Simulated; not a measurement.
We consider chalcopyrite AgGaS2, described by PBE (plane waves, PAW).

Numerical settings: plane-wave cutoff 520 eV, 8×8×8 k mesh, Fermi–Dirac smearing 0.01 eV, no spin polarisation, scalar-relativistic PAW data made under PBE.

Cell (relaxed at this level):

AgGaS2 is modelled in the tetragonal space group I-42d (No. 122), the chalcopyrite structure, Pearson symbol tI16. Lattice parameters: a = 5.7742 Å, b = 5.7742 Å, c = 10.6225 Å, α = 90.00°, β = 90.00°, γ = 90.00°. Ga on 4b is surrounded by 4 S at 2.318 Å (tetrahedral). Ag on 4a is surrounded by 4 S at 2.564 Å (tetrahedral). S on 8d is surrounded by 2 Ga at 2.318 Å and 2 Ag at 2.564 Å (tetrahedral). (Neighbours: up to the widest gap in distance over summed covalent radii, below 1.35, at either atom; cation-cation and far metal-metal contacts left out.)
(The calculation used a cell of 8 atoms; values per cell refer to that cell.)

**Question.** Estimate the bulk modulus B0, band gap and pressure derivative B′ of the bulk modulus that the calculation returns.

**Answer.** 
bulk modulus B0: 60.5 GPa
band gap: 0.92 eV
pressure derivative B′ of the bulk modulus: 4.9

Measured, for comparison: band gap 2.73 eV (temperature not stated, not corrected to a static lattice, direct or pseudo-direct at Γ; as tabulated in Ghosh et al. (2024), arXiv:2401.16805); bulk modulus 67 GPa (temperature not stated, not corrected to a static lattice, our sources range from 60.0 to 72.2; as tabulated in Toher et al. (2017), arXiv:1611.05714). Computed (rounded) less measured: bulk modulus not scored (sources differ).

Note: the bulk modulus comes from volumes at which shape and atoms were relaxed.

Spin–orbit coupling is not included.

Computed values are for the static lattice.

The result took roughly 15 core-minutes.
